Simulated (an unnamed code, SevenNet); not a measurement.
# Elastic constant C11 of rock-salt LiH: levels of theory against measurement

Reference value: 67.1 GPa (measured, temperature not stated, not corrected to a static lattice; as tabulated in Oses et al. (2018), arXiv:1811.08464).

Q: What do SevenNet-0, SevenNet-l3i5, LDA, PBE, PBEsol, r²SCAN, PBE0 give, and how far is each from the reference?

A: 
```json
[
 {"level (code)": "SevenNet-0 (SevenNet)", "value (GPa)": "59.1", "cell (Å³/atom)": "8.05", "difference (%)": "-11.9"},
 {"level (code)": "SevenNet-l3i5 (SevenNet)", "value (GPa)": "65.2", "cell (Å³/atom)": "8.05", "difference (%)": "-2.8"},
 {"level (code)": "LDA (unnamed code)", "value (GPa)": "101", "cell (Å³/atom)": "7.46", "difference (%)": "+51"},
 {"level (code)": "PBE (unnamed code)", "value (GPa)": "82.9", "cell (Å³/atom)": "8.04", "difference (%)": "+24"},
 {"level (code)": "PBEsol (unnamed code)", "value (GPa)": "90.3", "cell (Å³/atom)": "7.88", "difference (%)": "+35"},
 {"level (code)": "r²SCAN (unnamed code)", "value (GPa)": "83.4", "cell (Å³/atom)": "8.03", "difference (%)": "+24"},
 {"level (code)": "PBE0 (unnamed code)", "value (GPa)": "87.0", "cell (Å³/atom)": "7.94", "difference (%)": "+30"}
]
```

The reference's temperature isn't stated, so close values are not ranked against it. Off by more than 25 % (a bound picked here): LDA (+51 %), PBEsol (+35 %), PBE0 (+30 %). All levels are run in the rock-salt phase; LDA has the smallest cell and the largest C11. With atoms this light, zero-point motion, left out here, also softens the real crystal, even when cold.

The measured value isn't corrected to a static lattice, so vibrations enter the comparison. A static lattice is as a rule stiffer than a warm one, by over a tenth in soft solids.  Each level is taken at its own relaxed cell. Cutoffs differ between the levels. The unnamed code's density-functional and Hartree–Fock values are scalar-relativistic unless marked +SOC, with PAW data made under PBE.

Machine-learned potentials (SevenNet-0, SevenNet-l3i5) are trained on PBE and PBE+U data, which may include these solids. Both fall well below PBE's own 82.9 GPa, so their closeness to the measured value is no sign of accuracy.

Differences are worked out from the printed values.

The unnamed code is a first-principles code.
